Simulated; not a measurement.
In PBEsol in a plane-wave PAW code, In$_{2}$O$_{3}$ in the corundum structure (R-3c) relaxes to a = 5.513 Å, c = 14.534 Å. Its formation energy from the elements is -1.58 eV/atom, with no fitted shifts.

It is gapped at this level: 1.11 eV (indirect). The screened hybrid HSE06 puts the gap at 2.73 eV. Gap from PBEsol with spin–orbit coupling: 1.11 eV. Electrons at the band edge weigh 0.15 mₑ (isotropic).

An equation-of-state fit gives a bulk modulus of 161 GPa. The relaxed-ion elastic constants in GPa are C11 = 282, C12 = 151, C13 = 113, C14 = 7.3, C33 = 209, C44 = 60.6. The elastic constants imply a Debye temperature near 422 K. Perturbation theory gives ε∞ = 5.24 (xx = yy), 4.98 (zz). Born charges are In +3.35, O -2.24 e.

Measured, for comparison: gap (eV) 3.02 [optical gap; temperature not stated; as given in Jiangang He, Cesare Franchini, Journal of Physics Condensed Matter (2017), arXiv:1706.08159] against 1.11 (1.11 with spin–orbit coupling); HSE06 2.73. The calculation is for a static lattice.

The first step of the workflow began from a Materials Project structure, measured or hypothetical; the Crystallography Open Database files this formula in space group No. 167, but the cells were not matched. It is not the phase usual at ambient conditions (space group No. 206). The PBEsol relaxation kept the symmetry of its start; whether a distortion lowers the energy is not shown. The references are the lowest solids computed at this level, not always the standard phases (solids in place of the gases). Scalar-relativistic: spin–orbit coupling is off unless named, which matters more the heavier the elements.

Potentials: the earlier of the program's two PAW sets. The files were generated under PBE; for other functionals the program regenerates the frozen cores, and for LDA and PBEsol the local potential too.
